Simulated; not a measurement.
According to the unnamed program at the LDA level (PAW), SnSe in the orthorhombic phase (Pnma; Sn on 4c, Se on 4c) relaxes to a = 11.333 Å, b = 4.117 Å, c = 4.313 Å. Its formation energy from the elements is -0.43 eV/atom, with no fitted shifts.

The Kohn–Sham gap is 0.33 eV (indirect). The electron mass is 0.050, 0.13, 0.49 mₑ (principal values). The hole mass is 0.11, 0.24, 0.51 mₑ (principal values).

The bulk modulus is 39.7 GPa. The elastic constants imply a Debye temperature near 216 K. Without the LO–TO term the highest mode at Γ lies at 22.5 meV.

Measured, for comparison: gap (eV) 0.91 [compiled measured gap; temperature not stated; as given in Manish Kothakonda, Aaron D. Kaplan, Eric B. Isaacs et al., ACS Materials Au (2022), arXiv:2208.02841] against 0.33 (no spin–orbit coupling). The calculation is for a static lattice.

The cell was relaxed with LDA under the symmetry of its start; of distortions, only those at the zone centre were tested. A crystal of weakly bound layers computed without a dispersion correction: the cell and the soft elastic constants depend strongly on that. The references are the lowest solids computed at this level, not always the standard phases. Scalar-relativistic: spin–orbit coupling is off unless named, which matters more the heavier the elements.

Potentials: the earlier of the program's two PAW sets. The files were generated under PBE; for other functionals the program regenerates the frozen cores, and for LDA and PBEsol the local potential too.
